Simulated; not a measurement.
**Ta2C: computed property card**

Ta₂C:
```
Ta2C
1.0
    3.07588     0.00000     0.00000
   -1.53794     2.66379     0.00000
    0.00000     0.00000     4.89136
Ta C
2 1
Direct
  0.33333   0.66667   0.25322
  0.66667   0.33333   0.74678
  0.00000   0.00000   0.00000
```

Space group P-3m1 (No. 164); conventional cell a = b = 3.0759 Å, c = 4.8914 Å, α = β = 90.00°, γ = 120.00°.

Method: the unnamed program at the LDA level (PAW). Geometry: relaxed at this level of theory. Other levels are named where they apply.

### Cell and energy

```json
{
 "volume_per_atom": "13.36 Å³",
 "density": "15.49 g/cm³",
 "Formation energy from the elements (no fitted shifts)": "-0.65 eV/atom"
}
```

### Electronic structure

```json
{
 "electronic_character": "metallic (no gap)",
 "Density of states at the Fermi level": "0.19 states/eV per atom (mean over ±0.08 eV)"
}
```

### Mechanics

```json
{
  "Bulk modulus (Birch–Murnaghan fit)": "282 GPa",
  "Pressure derivative B′": "4.3",
  "Elastic constants (relaxed ions, GPa)": "C11 = 508, C12 = 176, C13 = 159, C14 = -52.1, C33 = 535, C44 = 131",
  "mechanical_stability": "stable (all eigenvalues of C positive)",
  "hill_bulk_and_shear_moduli": "282 and 147 GPa",
  "Young's modulus": "375 GPa",
  "Poisson's ratio": "0.28",
  "debye_temperature_from_the_elastic_constants": "430 K"
}
```

### Phonons

```json
{
 "highest_zone_centre_frequency": "674 cm⁻¹",
 "zone_centre_stability": "no imaginary mode at Γ"
}
```

Measured values beside these (the calculation is for a static lattice, so differences also hold thermal and zero-point effects unless the basis says static lattice):

| quantity | measured | LDA | basis and source |
|---|---|---|---|
| ΔH_f (eV/atom) | -0.72 | -0.65 | room temperature; 298 K; as given in Amanda Wang, Ryan Kingsbury, Matthew McDermott et al., Scientific Reports (2021), doi:10.1038/s41598-021-94550-5 |

The workflow started from a Materials Project entry (that database holds measured and hypothetical structures alike); the Crystallography Open Database files this formula in space group No. 164, but the cells were not matched. Whether it is the stable phase at ambient conditions was not checked. The LDA relaxation kept the symmetry of its start. The run is not spin-polarised. As this level gives no gap, shear constants depend on the k-mesh and smearing (Fermi–Dirac, 0.1 eV here). As this level gives no gap, phonon frequencies hold no LO–TO term and depend on the k-mesh and smearing (Fermi–Dirac, 0.1 eV here). The references are the lowest solids computed at this level, not always the standard phases. Scalar-relativistic: spin–orbit coupling is off unless named, which matters more the heavier the elements.

Potentials: the later of the program's two PAW sets.
